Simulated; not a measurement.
Results of r²SCAN+SOC (PAW) for cubic perovskite BaSnO₃.

Numerical settings: plane-wave cutoff 560 eV, 8×8×8 k mesh, Fermi–Dirac smearing 0.01 eV, PAW data made under PBE.

The cell is scaled about its equilibrium volume:

| V (Å³/atom) | P (GPa) | direct gap at Γ (eV) | smallest gap on the k mesh (eV) |
|---|---|---|---|
| 13.254 | 11.34 | 2.800 | 2.406 |
| 13.536 | 7.11 | 2.521 | 2.113 |
| 13.818 | 3.35 | 2.254 | 1.834 |
| 14.100 | -0.01 | 1.998 | 1.567 |
| 14.382 | -3.00 | 1.752 | 1.313 |
| 14.664 | -5.65 | 1.516 | 1.071 |
| 14.946 | -8.02 | 1.290 | 0.839 |

The fundamental gap (1.57 eV at the equilibrium volume, with added k points) lies elsewhere than Γ–Γ.

Measured, for comparison: band gap 2.95 eV (temperature not stated, no zero-point or thermal correction, indirect, from the absorption edge of a single crystal; as tabulated in Kim et al. (2012), arXiv:1207.0764).

Note: the cell was held cubic at every volume, with the atoms on their symmetry-fixed sites; distortions were not tested.
